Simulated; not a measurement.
Rock-salt BaO, treated with r²SCAN (plane waves, PAW).

Numerical settings: plane-wave cutoff 560 eV, 10×10×10 k mesh, Fermi–Dirac smearing 0.01 eV, scalar-relativistic PAW data made under PBE.

Cell (relaxed at this level):

```
BaO
1.0
    0.00000     2.77198     2.77198
    2.77198     0.00000     2.77198
    2.77198     2.77198     0.00000
Ba O
1 1
Direct
  0.00000   0.00000   0.00000
  0.50000   0.50000   0.50000
```

Question: Estimate the bulk modulus, band gap, Γ–Γ gap and pressure derivative B′ of the bulk modulus that the calculation returns.

Answer: 
* **bulk modulus**: 75.8 GPa
* **band gap**: 2.38 eV
* **Γ–Γ gap**: 4.65 eV
* **pressure derivative B′ of the bulk modulus**: 4.5

Measured, for comparison: band gap 4.4 eV (temperature not stated, not corrected to a static lattice; as tabulated in Abedi et al. (2022), arXiv:2211.14644); bulk modulus 74.1 GPa (300 K, not corrected to a static lattice; as tabulated in Santana et al. (2016), arXiv:1608.06321). Computed (rounded) less measured: bulk modulus +2 %. A static lattice is as a rule a little smaller and stiffer than an uncorrected measurement, which can account for part of this.

Spin–orbit coupling is not included.

Static lattice: no zero-point or thermal effects.
